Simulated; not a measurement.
# CH5AlO: a spread of methods and bases

How do the results and run time of CH5AlO respond when the settings are drawn wide?

Method: the settings change from run to run; program: unnamed code, Gaussian basis.

1 further run of the same task is left out (it didn't finish).

## (1) The geometry

The structure was relaxed beforehand with PBE0-D4 in a triple-zeta def2 set.

8 atoms, charge 0, spin multiplicity 1.

Atoms are counted from 1 here; the program's logs count them from 0.

Bond lengths: C1–O2 1.397 Å, C1–H4 1.095 Å, C1–H5 1.098 Å, C1–H6 1.095 Å, O2–Al3 1.686 Å, Al3–H7 1.585 Å, Al3–H8 1.577 Å. Angles: O2–C1–H4 110.1°, O2–C1–H5 112.6°, O2–C1–H6 110.1°, H4–C1–H5 108.0°, H4–C1–H6 107.8°, H5–C1–H6 108.0°, C1–O2–Al3 134.1°, O2–Al3–H7 118.7°, O2–Al3–H8 116.3°, H7–Al3–H8 125.0°.

## (2) B2PLYP/x2c-TZVPPall

The input, in.yaml:

```yaml
crystal:
  periodic: [false, false, false]
  atoms:
    - {symbol: C, position_ang: [-0.458701, 1.087280, -0.422268]}
    - {symbol: O, position_ang: [-0.579766, -0.252191, -0.043855]}
    - {symbol: Al, position_ang: [0.505619, -1.418557, 0.507597]}
    - {symbol: H, position_ang: [-0.793323, 1.217557, -1.456709]}
    - {symbol: H, position_ang: [0.573285, 1.454590, -0.349864]}
    - {symbol: H, position_ang: [-1.088263, 1.716895, 0.215156]}
    - {symbol: H, position_ang: [2.031567, -1.021609, 0.673239]}
    - {symbol: H, position_ang: [-0.098216, -2.841165, 0.820805]}
basis:
  gaussian: {orbitals: x2c-TZVPPall}
hamiltonian: {xc: {name: B2PLYP}}
output: {forces: true}
```

Started as:

```bash
$ dft run in.yaml --threads 4 --pin off --events-out ev --progress --plain --max-ram 10444MiB
```

Output, shortened:

```text
Functional definition: B2PLYP
  name "B2PLYP"
  cite "Grimme, J. Chem. Phys. 124, 034108 (2006) doi:10.1063/1.2148954"
  cite "Becke, Phys. Rev. A 38, 3098 (1988) doi:10.1103/PhysRevA.38.3098"
  cite "Lee, Yang & Parr, Phys. Rev. B 37, 785 (1988) doi:10.1103/PhysRevB.37.785"
[...]
1012 factors; integrals over basis functions are off by at most 1.3e-3 eV
[...]
mean field -9768.42830281 eV, -358.9831188497 hartree, gradient 2.8e-6 eV, S^2 0.000000; 0 other end points of the search recorded, 0 dependent functions left out
7 core orbitals not correlated: weight in the atoms' cores, before any rotation towards them, 1.000 or more for the frozen orbitals, at most 0.000 for the correlated occupied ones
reference -9768.42847725 eV, -358.9831252604 hartree; 9, 9 occupied and 158, 158 virtual orbitals, 1012 factors
second order -16.38884722 eV of doubles, -0.00000000 eV of singles
[...]
Total energy: -9772.85346600 eV, -359.1457405976 hartree
Relativity: scalar
Atom 0 at    -0.458701     1.087280    -0.422268 Å, force     0.013666     0.495561    -0.145316 eV/Å
Atom 1 at    -0.579766    -0.252191    -0.043855 Å, force    -0.076145    -0.264851     0.065323 eV/Å
Atom 2 at     0.505619    -1.418557     0.507597 Å, force     0.130684    -0.171861     0.075587 eV/Å
Atom 3 at    -0.793323     1.217557    -1.456709 Å, force     0.042292    -0.018465     0.125001 eV/Å
Atom 4 at     0.573285     1.454590    -0.349864 Å, force    -0.119552    -0.046765    -0.006796 eV/Å
Atom 5 at    -1.088263     1.716895     0.215156 Å, force     0.076992    -0.078011    -0.075644 eV/Å
Atom 6 at     2.031567    -1.021609     0.673239 Å, force    -0.136611    -0.047364    -0.011703 eV/Å
Atom 7 at    -0.098216    -2.841165     0.820805 Å, force     0.068673     0.131756    -0.026452 eV/Å
Dipole moment:     0.098214     0.167202    -0.031644 e Å
```

Run time: 3.7 s. Hardware: 4 threads of Arm Neoverse V2, shared host; peak memory 0.54 GiB.

Largest force 0.517 eV/Å, dipole 0.94 D.

## (3) B97/pcseg-2

Set apart from the defaults: high accuracy.

Changes to in.yaml since step 2:

```diff
@@ -12,4 +12,5 @@
 basis:
-  gaussian: {orbitals: x2c-TZVPPall}
-hamiltonian: {xc: {name: B2PLYP}}
+  gaussian: {orbitals: pcseg-2}
+hamiltonian: {xc: {name: B97}}
+accuracy: high
 output: {forces: true}
```

Launched as before.

Output, shortened:

```text
Functional definition: B97
  name "B97"
  cite "Becke, J. Chem. Phys. 107, 8554 (1997) doi:10.1063/1.475007"
[...]
      + integral(e_c_pw_opposite_spin*poly(b97_u_opposite, cos0, cos1, cos2))
2980 factors; integrals over basis functions are off by at most 4.4e-9 eV
[...]
mean field -9762.77204953 eV, -358.7752553758 hartree, gradient 5.5e-8 eV, S^2 0.000000; 0 other end points of the search recorded, 0 dependent functions left out
[...]
reference -9762.77205246 eV, -358.7752554833 hartree; 16, 16 occupied and 148, 148 virtual orbitals, 2980 factors
Total energy: -9762.77205246 eV, -358.7752554833 hartree
Atom 0 at    -0.458701     1.087280    -0.422268 Å, force    -0.013474     0.266936    -0.082088 eV/Å
Atom 1 at    -0.579766    -0.252191    -0.043855 Å, force    -0.096504    -0.157046     0.029169 eV/Å
Atom 2 at     0.505619    -1.418557     0.507597 Å, force     0.093911    -0.157515     0.064534 eV/Å
Atom 3 at    -0.793323     1.217557    -1.456709 Å, force    -0.002374     0.011592    -0.014875 eV/Å
Atom 4 at     0.573285     1.454590    -0.349864 Å, force     0.018179     0.015679    -0.001156 eV/Å
Atom 5 at    -1.088263     1.716895     0.215156 Å, force    -0.006421     0.017724     0.004214 eV/Å
Atom 6 at     2.031567    -1.021609     0.673239 Å, force    -0.019243    -0.016064     0.000811 eV/Å
Atom 7 at    -0.098216    -2.841165     0.820805 Å, force     0.025926     0.018694    -0.000608 eV/Å
Dipole moment:     0.110233     0.157944    -0.026636 e Å
```

It took 11 s on 4 threads of Arm Neoverse V2, shared host; peak memory 0.84 GiB.

Largest force 0.280 eV/Å, dipole 0.93 D.

## (4) r2SCAN0/ANO-RCC-VTZP

This run has charge +1, multiplicity 2, D4 dispersion, the search for lower states set to light.

Changes to in.yaml since step 3:

```diff
@@ -12,5 +12,7 @@
 basis:
-  gaussian: {orbitals: pcseg-2}
-hamiltonian: {xc: {name: B97}}
-accuracy: high
+  gaussian: {orbitals: ANO-RCC-VTZP}
+total_charge: 1
+magnetization: {spin_polarized: true, initial_magnetization: 1}
+hamiltonian: {xc: {name: r2SCAN0}, dispersion: d4}
+scf: {lower_state_search: light}
 output: {forces: true}
```

The command is unchanged.

Output, shortened:

```text
Functional definition: r2SCAN0
  name "r2SCAN0"
  cite "Bursch, Neugebauer, Ehlert & Grimme, J. Chem. Phys. 156, 134105 (2022) doi:10.1063/5.0086040"
  cite "Furness, Kaplan, Ning, Perdew & Sun, J. Phys. Chem. Lett. 11, 8208 (2020) doi:10.1021/acs.jpclett.0c02405"
  cite "Furness, Kaplan, Ning, Perdew & Sun, J. Phys. Chem. Lett. 11, 9248 (2020) doi:10.1021/acs.jpclett.0c03077"
  parent r2scan
[...]
1125 factors; their error is unknown
[...]
mean field -9765.23163994 eV, -358.8656436560 hartree, gradient 2.9e-7 eV, S^2 0.769437; 4 other end points of the search recorded, 0 dependent functions left out
[...]
reference -9765.23165237 eV, -358.8656441128 hartree; 16, 15 occupied and 148, 149 virtual orbitals, 1125 factors
Total energy: -9765.25453046 eV, -358.8664848671 hartree
Relativity: scalar
Atom 0 at    -0.458701     1.087280    -0.422268 Å, force    -2.017750     0.472948    -0.469312 eV/Å
Atom 1 at    -0.579766    -0.252191    -0.043855 Å, force     1.452545     1.550920    -0.195681 eV/Å
Atom 2 at     0.505619    -1.418557     0.507597 Å, force    -0.454971    -1.756716     0.438617 eV/Å
Atom 3 at    -0.793323     1.217557    -1.456709 Å, force     0.326558    -0.169414     0.111474 eV/Å
Atom 4 at     0.573285     1.454590    -0.349864 Å, force     0.111635    -0.306877     0.094561 eV/Å
Atom 5 at    -1.088263     1.716895     0.215156 Å, force     0.325386    -0.184176     0.089547 eV/Å
Atom 6 at     2.031567    -1.021609     0.673239 Å, force     0.215132     0.352308    -0.062968 eV/Å
Atom 7 at    -0.098216    -2.841165     0.820805 Å, force     0.041465     0.041007    -0.006239 eV/Å
Dipole moment:     0.367095     0.051412     0.051666 e Å
```

Wall time 20 s (4 threads of Arm Neoverse V2, shared host); peak memory 0.65 GiB.

Largest force 2.134 eV/Å, ⟨S²⟩ 0.769.

## (5) PBEsol/6-31G*

This run has coordinates scaled by 1.12, D4 dispersion.

The input, in.yaml:

```yaml
crystal:
  periodic: [false, false, false]
  atoms:
    - {symbol: C, position_ang: [-0.513745, 1.217753, -0.472940]}
    - {symbol: O, position_ang: [-0.649338, -0.282454, -0.049118]}
    - {symbol: Al, position_ang: [0.566293, -1.588784, 0.568508]}
    - {symbol: H, position_ang: [-0.888521, 1.363663, -1.631514]}
    - {symbol: H, position_ang: [0.642079, 1.629141, -0.391848]}
    - {symbol: H, position_ang: [-1.218854, 1.922923, 0.240974]}
    - {symbol: H, position_ang: [2.275355, -1.144202, 0.754027]}
    - {symbol: H, position_ang: [-0.110002, -3.182104, 0.919301]}
basis:
  gaussian: {orbitals: "6-31G*"}
hamiltonian: {xc: {name: PBEsol}, dispersion: d4}
output: {forces: true}
```

The command is unchanged.

Output, shortened:

```text
Functional definition: PBEsol
  name "PBEsol"
  cite "Perdew et al., Phys. Rev. Lett. 100, 136406 (2008) doi:10.1103/PhysRevLett.100.136406"
  cite "Perdew, Burke & Ernzerhof, Phys. Rev. Lett. 77, 3865 (1996) doi:10.1103/PhysRevLett.77.3865"
  parent pbesol
[...]
734 factors; their error is unknown
[...]
mean field -9727.95905911 eV, -357.4959015749 hartree, gradient 7.3e-5 eV, S^2 0.000000; 0 other end points of the search recorded, 0 dependent functions left out
[...]
reference -9727.95910046 eV, -357.4959030944 hartree; 16, 16 occupied and 43, 43 virtual orbitals, 734 factors
Total energy: -9727.99434305 eV, -357.4971982358 hartree
Atom 0 at    -0.513745     1.217753    -0.472940 Å, force     0.350583    -0.443850     0.198801 eV/Å
Atom 1 at    -0.649338    -0.282454    -0.049118 Å, force     1.533273     1.412112    -0.137035 eV/Å
Atom 2 at     0.566293    -1.588784     0.568508 Å, force    -0.740917     1.376128    -0.550059 eV/Å
Atom 3 at    -0.888521     1.363663    -1.631514 Å, force     0.822383    -0.578565     2.650049 eV/Å
Atom 4 at     0.642079     1.629141    -0.391848 Å, force    -2.583228    -1.021621    -0.150376 eV/Å
Atom 5 at    -1.218854     1.922923     0.240974 Å, force     1.556542    -1.820053    -1.514176 eV/Å
Atom 6 at     2.275355    -1.144202     0.754027 Å, force    -1.462630    -0.404661    -0.151896 eV/Å
Atom 7 at    -0.110002    -3.182104     0.919301 Å, force     0.523995     1.480510    -0.345308 eV/Å
Dipole moment:     0.122993     0.192380    -0.034620 e Å
```

Wall time 0.4 s (4 threads of Arm Neoverse V2, shared host).

Largest force 2.834 eV/Å, dipole 1.11 D.

## (6) rPW86-PBE/def2-SVPD

This run has density fitting with cc-pVTZ-jkfit, relativity set to scalar, high accuracy.

The input, in.yaml:

```yaml
crystal:
  periodic: [false, false, false]
  atoms:
    - {symbol: C, position_ang: [-0.458701, 1.087280, -0.422268]}
    - {symbol: O, position_ang: [-0.579766, -0.252191, -0.043855]}
    - {symbol: Al, position_ang: [0.505619, -1.418557, 0.507597]}
    - {symbol: H, position_ang: [-0.793323, 1.217557, -1.456709]}
    - {symbol: H, position_ang: [0.573285, 1.454590, -0.349864]}
    - {symbol: H, position_ang: [-1.088263, 1.716895, 0.215156]}
    - {symbol: H, position_ang: [2.031567, -1.021609, 0.673239]}
    - {symbol: H, position_ang: [-0.098216, -2.841165, 0.820805]}
basis:
  gaussian: {orbitals: def2-SVPD, fitting: {mean_field: cc-pVTZ-jkfit}}
hamiltonian: {xc: {name: rPW86-PBE}, pseudopotentials: {relativity: scalar}}
accuracy: high
output: {forces: true}
```

Same command.

Output, shortened:

```text
Functional definition: rPW86-PBE
  name "rPW86-PBE"
  cite "Murray, Lee & Langreth, J. Chem. Theory Comput. 5, 2754 (2009) doi:10.1021/ct900365q"
  cite "Perdew, Burke & Ernzerhof, Phys. Rev. Lett. 77, 3865 (1996) doi:10.1103/PhysRevLett.77.3865"
  parent pbe
[...]
429 factors; integrals over basis functions are off by at most 1.5e-1 eV
[...]
mean field -9784.96571326 eV, -359.5908574744 hartree, gradient 6.8e-8 eV, S^2 0.000000; 0 other end points of the search recorded, 0 dependent functions left out
[...]
reference -9784.96572837 eV, -359.5908580296 hartree; 16, 16 occupied and 91, 91 virtual orbitals, 429 factors
Total energy: -9784.96572837 eV, -359.5908580296 hartree
Relativity: scalar
Atom 0 at    -0.458701     1.087280    -0.422268 Å, force    -0.007206     0.290612    -0.088353 eV/Å
Atom 1 at    -0.579766    -0.252191    -0.043855 Å, force    -0.758245     0.053611    -0.156912 eV/Å
Atom 2 at     0.505619    -1.418557     0.507597 Å, force     0.704488    -0.823906     0.377704 eV/Å
Atom 3 at    -0.793323     1.217557    -1.456709 Å, force    -0.133885     0.074377    -0.415501 eV/Å
Atom 4 at     0.573285     1.454590    -0.349864 Å, force     0.409061     0.161327     0.024425 eV/Å
Atom 5 at    -1.088263     1.716895     0.215156 Å, force    -0.250858     0.271352     0.243844 eV/Å
Atom 6 at     2.031567    -1.021609     0.673239 Å, force     0.075898     0.027901     0.005365 eV/Å
Atom 7 at    -0.098216    -2.841165     0.820805 Å, force    -0.039252    -0.055274     0.009429 eV/Å
Dipole moment:     0.094794     0.162469    -0.030834 e Å
```

Wall time 3.6 s (4 threads of Arm Neoverse V2, shared host).

Largest force 1.148 eV/Å, dipole 0.92 D.

(Continued in part 2 of 2.)
